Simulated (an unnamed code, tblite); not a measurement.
**Fluorite CdF₂, band gap**

Reference value: 7.8 eV (measured, temperature not stated, not corrected to a static lattice, indirect W–Γ; as tabulated in Cappellini et al. (2013), arXiv:1302.2571).

```tsv
level (code)	value (eV)	cell (Å³/atom)	difference (eV)
GFN1-xTB (tblite)	0.00	14.95	-7.80
LDA+SOC (unnamed code)	2.81 (indirect)	13.03	-4.99
PBEsol+SOC (unnamed code)	2.93 (indirect)	13.03	-4.87
PBE-D4 (unnamed code)	2.99	13.46	-4.81
r²SCAN+SOC (unnamed code)	3.79 (indirect)	13.03	-4.01
HSE06+SOC (unnamed code)	5.20 (indirect)	13.03	-2.60
Hartree–Fock (unnamed code)	15.13	13.51	+7.33
```

Leaving aside GFN1-xTB (doubt noted below): All these levels miss by at least 2.60 eV, so none is called best. Every level misses the reference by more than 1 eV. Even the nearest is off by 2.60 eV.

Density-functional gaps are differences of (generalised) Kohn–Sham levels of a static lattice; semilocal ones lie below quasiparticle gaps as a rule. Measured gaps hold zero-point and thermal shifts unless a correction is named. Levels without +SOC have no spin–orbit coupling; where heavier elements are present it shifts gaps, mostly down, and can invert bands. A gap of zero means that the bands touch or overlap; how far they overlap is not shown.  PBE-D4: the gap is read on the k mesh of the run alone and can be too large. GFN1-xTB: the method was fitted mainly to molecules. Values are at the measured cell; GFN1-xTB at the level's own relaxed cell; PBE-D4 at the level's own equilibrium cell; Hartree–Fock at the level's own equilibrium cell. Cutoffs and k meshes differ between the levels. The unnamed code's density-functional and Hartree–Fock values are scalar-relativistic unless marked +SOC, with PAW data made under PBE.

Differences are worked out from the printed values.

The unnamed code is an electronic-structure program.
